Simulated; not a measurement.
# CHB (triplet): correlated methods under varied settings at a displaced geometry (v1)

Aim: run CHB (triplet) at one geometry under a spread of methods and options, and see what each costs and gives.

Method: the settings change from run to run; program: unnamed code, Gaussian basis.

25 further runs of the same task are left out: 1 for a mislabelled method, 7 that didn't finish, 17 set aside as unsound or not needed.

**1. What is computed**

The geometry is a PBE0/def2-TZVP stationary point (not a proven minimum) with its atoms shifted at random (size 0.040 Å).

3 atoms, charge 0, spin multiplicity 3.

Atoms are counted from 1 here; the program's logs count them from 0.

Bond lengths: B1–C2 1.460 Å, B1–H3 1.127 Å. Angles: C2–B1–H3 177.2°.

**2. HF/6-31++G****

Contents of in.yaml:

```yaml
crystal:
  periodic: [false, false, false]
  atoms:
    - {symbol: B, position_ang: [-0.015433, -0.009008, 0.111709]}
    - {symbol: C, position_ang: [-0.016266, -0.025151, -1.348363]}
    - {symbol: H, position_ang: [0.031698, 0.034159, 1.236654]}
basis:
  gaussian: {orbitals: "6-31++G**"}
magnetization: {spin_polarized: false, initial_magnetization: 2}
hamiltonian: {xc: hf}
output: {forces: true, orbitals: {seedname: orbitals}}
```

Started as:

```sh
> dft run in.yaml --threads 1 --pin off --events-out ev --progress --plain --max-ram 2393MiB
```

The log of the run:

```text
Functional definition: HF
  name "HF"
  cite "Fock, Z. Phys. 61, 126 (1930) doi:10.1007/BF01340294"
  parent pbe
  exchange = exact_x
  correlation = 0
391 factors; integrals over basis functions are off by at most 1.0e-3 eV
mean field evaluation 1: about -1712.0967 eV, gradient 1.3e1 eV
mean field evaluation 2: about -1712.1001 eV, gradient 1.3e1 eV
mean field evaluation 4: about -1712.9168 eV, gradient 2.3e0 eV
mean field evaluation 8: about -1712.9451 eV, gradient 9.9e-4 eV
mean field evaluation 16: about -1712.5130 eV, gradient 4.8e0 eV
mean field evaluation 32: about -1712.5964 eV, gradient 1.5e0 eV
mean field evaluation 64: about -1712.9451 eV, gradient 1.6e-5 eV
mean field -1712.94514828 eV, -62.9495731234 hartree, gradient 1.6e-5 eV, S^2 2.000000; 1 other end points of the search recorded, 0 dependent functions left out
the calculation of the forces begins
reference -1712.94514828 eV, -62.9495731234 hartree; 7, 5 occupied and 37, 39 virtual orbitals, 391 factors
Total energy: -1712.94514828 eV, -62.9495731234 hartree
Atom 0 at    -0.015433    -0.009008     0.111709 Å, force     0.045421     0.001136    -2.704972 eV/Å
Atom 1 at    -0.016266    -0.025151    -1.348363 Å, force    -0.043888    -0.014509     1.357911 eV/Å
Atom 2 at     0.031698     0.034159     1.236654 Å, force    -0.001533     0.013372     1.347061 eV/Å
Dipole moment:    -0.001446     0.006641     0.711343 e Å
```

Wall time 0.33 s (1 thread of Arm Neoverse V1, shared host).

**3. CISDT/STO-3G**

in.yaml: that of step 2 with these lines changed.

```diff
@@ -7,5 +7,6 @@
 basis:
-  gaussian: {orbitals: "6-31++G**"}
+  gaussian: {orbitals: STO-3G}
 magnetization: {spin_polarized: false, initial_magnetization: 2}
-hamiltonian: {xc: hf}
-output: {forces: true, orbitals: {seedname: orbitals}}
+correlation: {active_space: {ras: {orbitals: [3, 2, 4], electrons: 8, max_holes: 3, max_particles: 3}, fixed_orbitals: true}}
+accuracy: high
+output: {forces: true}
```

Same command.

The log of the run:

```text
Functional definition: HF
  name "HF"
  cite "Fock, Z. Phys. 61, 126 (1930) doi:10.1007/BF01340294"
  parent pbe
  exchange = exact_x
  correlation = 0
168 factors; integrals over basis functions are off by at most 2.4e-8 eV
mean field evaluation 1: about -1689.3616 eV, gradient 1.2e1 eV
mean field evaluation 2: about -1689.3690 eV, gradient 1.2e1 eV
mean field evaluation 4: about -1690.1183 eV, gradient 1.5e0 eV
mean field evaluation 8: about -1690.1440 eV, gradient 2.4e-2 eV
mean field evaluation 16: about -1689.6669 eV, gradient 1.1e0 eV
mean field evaluation 32: about -1689.6727 eV, gradient 1.3e-5 eV
mean field evaluation 64: about -1690.1415 eV, gradient 3.5e-1 eV
mean field -1690.14398488 eV, -62.1116458238 hartree, gradient 1.4e-8 eV, S^2 2.000000; 10 other end points of the search recorded, 0 dependent functions left out
reference -1690.14398488 eV, -62.1116458238 hartree; 7, 5 occupied and 4, 6 virtual orbitals, 168 factors
state -1693.05875241 eV, -62.2187615547 hartree
the calculation of the forces begins
Total energy: -1693.05875241 eV, -62.2187615547 hartree
Atom 0 at    -0.015433    -0.009008     0.111709 Å, force    -0.206660    -0.207436    -6.632913 eV/Å
Atom 1 at    -0.016266    -0.025151    -1.348363 Å, force     0.067251     0.101001     5.295195 eV/Å
Atom 2 at     0.031698     0.034159     1.236654 Å, force     0.139409     0.106435     1.337717 eV/Å
Dipole moment:    -0.006959    -0.005046    -0.041708 e Å
```

Wall time 0.45 s (1 thread of Arm Neoverse V1, shared host).

From the report: 3,026 determinants.

**4. HF/def2-SVPD**

Contents of in.yaml:

```yaml
crystal:
  periodic: [false, false, false]
  atoms:
    - {symbol: B, position_ang: [-0.015433, -0.009008, 0.111709]}
    - {symbol: C, position_ang: [-0.016266, -0.025151, -1.348363]}
    - {symbol: H, position_ang: [0.031698, 0.034159, 1.236654]}
basis:
  gaussian: {orbitals: def2-SVPD}
magnetization: {spin_polarized: true, initial_magnetization: 2}
hamiltonian: {xc: hf}
scf: {lower_state_search: off}
output: {forces: true, orbitals: {seedname: orbitals}}
```

The command is unchanged.

The log of the run:

```text
Functional definition: HF
  name "HF"
  cite "Fock, Z. Phys. 61, 126 (1930) doi:10.1007/BF01340294"
  parent pbe
  exchange = exact_x
  correlation = 0
these checks for a lower state are left out or cut short: stability, starts, cluster_reference, orbital_swaps, neighbouring_geometries, increment
482 factors; integrals over basis functions are off by at most 8.0e-4 eV
mean field evaluation 1: about -1710.5638 eV, gradient 1.0e1 eV
mean field evaluation 2: about -1710.5676 eV, gradient 1.0e1 eV
mean field evaluation 4: about -1711.5146 eV, gradient 1.4e0 eV
mean field evaluation 8: about -1711.5491 eV, gradient 4.7e-3 eV
mean field -1711.54914750 eV, -62.8982710410 hartree, gradient 2.8e-6 eV, S^2 2.011191; 0 other end points of the search recorded, 0 dependent functions left out
the calculation of the forces begins
reference -1711.54914750 eV, -62.8982710410 hartree; 7, 5 occupied and 41, 43 virtual orbitals, 482 factors
Total energy: -1711.54914750 eV, -62.8982710410 hartree
Atom 0 at    -0.015433    -0.009008     0.111709 Å, force     0.003962    -0.029600    -3.016961 eV/Å
Atom 1 at    -0.016266    -0.025151    -1.348363 Å, force    -0.031709    -0.006558     1.348566 eV/Å
Atom 2 at     0.031698     0.034159     1.236654 Å, force     0.027746     0.036157     1.668395 eV/Å
Dipole moment:    -0.006639     0.003293     0.719283 e Å
Checks for a lower state left out: stability, starts, cluster_reference, orbital_swaps, neighbouring_geometries, increment
```

It took 0.27 s on 1 thread of Arm Neoverse V1, shared host.

From the report: ⟨S²⟩ of the determinant 2.011 (pure triplet: 2.00).

**5. MRCISD+Q(6,7)/6-31G**

Contents of in.yaml:

```yaml
crystal:
  periodic: [false, false, false]
  atoms:
    - {symbol: B, position_ang: [-0.015433, -0.009008, 0.111709]}
    - {symbol: C, position_ang: [-0.016266, -0.025151, -1.348363]}
    - {symbol: H, position_ang: [0.031698, 0.034159, 1.236654]}
basis:
  gaussian: {orbitals: 6-31G}
magnetization: {spin_polarized: false, initial_magnetization: 2}
correlation: {method: fic_mrcisd_q, electrons: outside_noble_gas, active_space: {window: {electrons: 6, orbitals: 7}}}
```

The command is unchanged.

The log of the run:

```text
Functional definition: HF
  name "HF"
  cite "Fock, Z. Phys. 61, 126 (1930) doi:10.1007/BF01340294"
  parent pbe
  exchange = exact_x
  correlation = 0
285 factors; integrals over basis functions are off by at most 2.0e-4 eV
mean field evaluation 1: about -1711.3837 eV, gradient 1.2e1 eV
mean field evaluation 2: about -1711.3869 eV, gradient 1.2e1 eV
mean field evaluation 4: about -1712.0537 eV, gradient 2.0e0 eV
mean field evaluation 8: about -1712.0797 eV, gradient 1.1e-3 eV
mean field evaluation 16: about -1711.8762 eV, gradient 9.8e-1 eV
mean field evaluation 32: about -1711.6786 eV, gradient 4.2e-1 eV
mean field evaluation 64: about -1711.6778 eV, gradient 1.7e-6 eV
mean field -1712.07966266 eV, -62.9177671133 hartree, gradient 4.3e-6 eV, S^2 2.000000; 8 other end points of the search recorded, 0 dependent functions left out
reference -1712.07966266 eV, -62.9177671133 hartree; 7, 5 occupied and 13, 15 virtual orbitals, 285 factors
state -1714.00543718 eV, -62.9885380217 hartree
contracted CI cycle   1: correlation 0.00000000 eV, 0.0000000000 hartree, residual 8.66e0 eV
contracted CI cycle   2: correlation -1.38332159 eV, -0.0508361306 hartree, residual 1.75e0 eV
contracted CI cycle   3: correlation -1.44369506 eV, -0.0530548147 hartree, residual 5.17e-1 eV
contracted CI cycle   4: correlation -1.44889928 eV, -0.0532460663 hartree, residual 1.75e-1 eV
contracted CI cycle   5: correlation -1.44941558 eV, -0.0532650401 hartree, residual 6.14e-2 eV
contracted CI cycle   6: correlation -1.44948752 eV, -0.0532676838 hartree, residual 1.72e-2 eV
contracted CI cycle   7: correlation -1.44949331 eV, -0.0532678965 hartree, residual 6.33e-3 eV
contracted CI cycle   8: correlation -1.44949414 eV, -0.0532679271 hartree, residual 2.44e-3 eV
contracted CI cycle   9: correlation -1.44949427 eV, -0.0532679319 hartree, residual 8.50e-4 eV
state -1714.00543718 eV, -62.9885380217 hartree; corrected -1715.50248624 eV, -63.0435535600 hartree
state -1713.52366645 eV, -62.9708332741 hartree
contracted CI cycle   1: correlation 0.00000000 eV, 0.0000000000 hartree, residual 9.96e0 eV
contracted CI cycle   2: correlation -1.79248964 eV, -0.0658727792 hartree, residual 2.05e0 eV
contracted CI cycle   3: correlation -1.87293460 eV, -0.0688290771 hartree, residual 5.53e-1 eV
contracted CI cycle   4: correlation -1.87908307 eV, -0.0690550293 hartree, residual 1.69e-1 eV
contracted CI cycle   5: correlation -1.87960514 eV, -0.0690742147 hartree, residual 5.74e-2 eV
contracted CI cycle   6: correlation -1.87966203 eV, -0.0690763056 hartree, residual 1.96e-2 eV
contracted CI cycle   7: correlation -1.87966862 eV, -0.0690765476 hartree, residual 5.98e-3 eV
contracted CI cycle   8: correlation -1.87966918 eV, -0.0690765685 hartree, residual 2.03e-3 eV
contracted CI cycle   9: correlation -1.87966925 eV, -0.0690765708 hartree, residual 5.86e-4 eV
state -1713.52366645 eV, -62.9708332741 hartree; corrected -1715.48223945 eV, -63.0428095043 hartree
state -1714.00543718 eV, -62.9885380217 hartree; corrected -1715.50248624 eV, -63.0435535600 hartree
Total energy: -1715.50248624 eV, -63.0435535600 hartree
```

It took 5.5 s on 1 thread of Arm Neoverse V1, shared host.

From the report: 600 determinants; active occupations 1.97, 1.89, 1.00, 0.98, 0.11, 0.03, 0.02.

**6. BCCD(T) on UHF/aug-cc-pVDZ**

Contents of in.yaml:

```yaml
crystal:
  periodic: [false, false, false]
  atoms:
    - {symbol: B, position_ang: [-0.015433, -0.009008, 0.111709]}
    - {symbol: C, position_ang: [-0.016266, -0.025151, -1.348363]}
    - {symbol: H, position_ang: [0.031698, 0.034159, 1.236654]}
basis:
  gaussian: {orbitals: aug-cc-pVDZ}
magnetization: {spin_polarized: true, initial_magnetization: 2}
correlation: {method: bccd_t, electrons: outside_noble_gas}
```

The command is unchanged.

The log of the run:

```text
Functional definition: HF
  name "HF"
  cite "Fock, Z. Phys. 61, 126 (1930) doi:10.1007/BF01340294"
  parent pbe
  exchange = exact_x
  correlation = 0
553 factors; integrals over basis functions are off by at most 1.1e-3 eV
mean field evaluation 1: about -1712.1528 eV, gradient 1.1e1 eV
mean field evaluation 2: about -1712.1527 eV, gradient 1.1e1 eV
mean field evaluation 4: about -1713.1687 eV, gradient 1.5e0 eV
mean field evaluation 8: about -1713.2056 eV, gradient 3.5e-3 eV
mean field evaluation 16: about -1713.2040 eV, gradient 2.4e-1 eV
mean field evaluation 32: about -1712.8335 eV, gradient 6.7e-2 eV
mean field evaluation 64: about -1712.7162 eV, gradient 1.0e0 eV
mean field evaluation 96: about -1709.1172 eV, gradient 2.4e-1 eV
mean field evaluation 128: about -1712.7819 eV, gradient 7.0e-1 eV
mean field -1713.20556705 eV, -62.9591433367 hartree, gradient 6.9e-6 eV, S^2 2.010906; 9 other end points of the search recorded, 0 dependent functions left out
determinant -1713.20556705 eV, -62.9591433367 hartree, with singles and doubles -1718.11942423 eV, -63.1397242573 hartree
determinant -1712.83360315 eV, -62.9454739156 hartree, with singles and doubles -1717.65144550 eV, -63.1225263561 hartree
determinant -1712.82970699 eV, -62.9453307341 hartree, with singles and doubles -1717.64728482 eV, -63.1223734539 hartree
determinant -1712.66953077 eV, -62.9394443669 hartree, with singles and doubles -1717.79162269 eV, -63.1276777730 hartree
determinant -1713.20556705 eV, -62.9591433367 hartree, with singles and doubles -1718.11365165 eV, -63.1395121190 hartree
determinant -1712.83360315 eV, -62.9454739156 hartree, with singles and doubles -1717.66542754 eV, -63.1230401865 hartree
determinant -1712.82970699 eV, -62.9453307341 hartree, with singles and doubles -1717.67030333 eV, -63.1232193687 hartree
determinant -1712.66953077 eV, -62.9394443669 hartree, with singles and doubles -1717.66159069 eV, -63.1228991850 hartree
2 core orbitals not correlated: weight in the atoms' cores, before any rotation towards them, 1.000 or more for the frozen orbitals, at most 0.000 for the correlated occupied ones
reference -1713.20556705 eV, -62.9591433367 hartree; 5, 3 occupied and 48, 50 virtual orbitals, 553 factors
second order -4.06904500 eV of doubles, -0.00000000 eV of singles
cycle   1  -4.90190300 eV  change    6.2e-3 eV  update   5.8e-3
cycle   2  -4.90152658 eV  change    3.8e-4 eV  update   1.2e-3
cycle   3  -4.90128787 eV  change    2.4e-4 eV  update   5.2e-4
cycle   4  -4.90119598 eV  change    9.2e-5 eV  update   1.6e-4
cycle   5  -4.90121721 eV  change   -2.1e-5 eV  update   6.2e-5
cycle   6  -4.90121258 eV  change    4.6e-6 eV  update   2.2e-5
cycle   7  -4.90121023 eV  change    2.3e-6 eV  update   1.2e-5
cycle   8  -4.90121150 eV  change   -1.3e-6 eV  update   8.1e-6
perturbative correction -0.17697203 eV, -0.0065036021 hartree
Total energy: -1718.28375058 eV, -63.1457631393 hartree
```

It took 9 s on 1 thread of Arm Neoverse V1, shared host.

From the report: ⟨S²⟩ of the determinant 2.011 (pure triplet: 2.00); correlation -5.0782 eV; largest double amplitude 0.05.

**7. The runs in one table**

Where basis and cores are those of an earlier FCI/6-31G run (-1715.5130 eV), and the state is the same kind, the miss against it is given.

| level | correlated | functions | energy (eV) | from FCI (meV) | time |
| --- | --- | --- | --- | --- | --- |
| HF/6-31++G** |  | 44 | -1712.9451 |  | 0.33 s |
| CISDT/STO-3G | outside noble gas | 11 | -1693.0588 |  | 0.45 s |
| HF/def2-SVPD |  | 48 | -1711.5491 |  | 0.27 s |
| MRCISD+Q(6,7)/6-31G | outside noble gas | 20 | -1715.5025 | 10.5 | 5.5 s |
| BCCD(T) on UHF/aug-cc-pVDZ | outside noble gas | 55 | -1718.2838 |  | 9 s |

**8. Summary of results**

| quantity | value |
| --- | --- |
| runs | 5 |
| quickest | HF/def2-SVPD, 0.27 s |
| slowest | BCCD(T) on UHF/aug-cc-pVDZ, 9 s |

Total energies in different bases, with other cores or another treatment of relativity can't be set against each other. BCCD(T) on UHF/aug-cc-pVDZ took 33 times as long as HF/def2-SVPD; the jobs differ in more than the method.
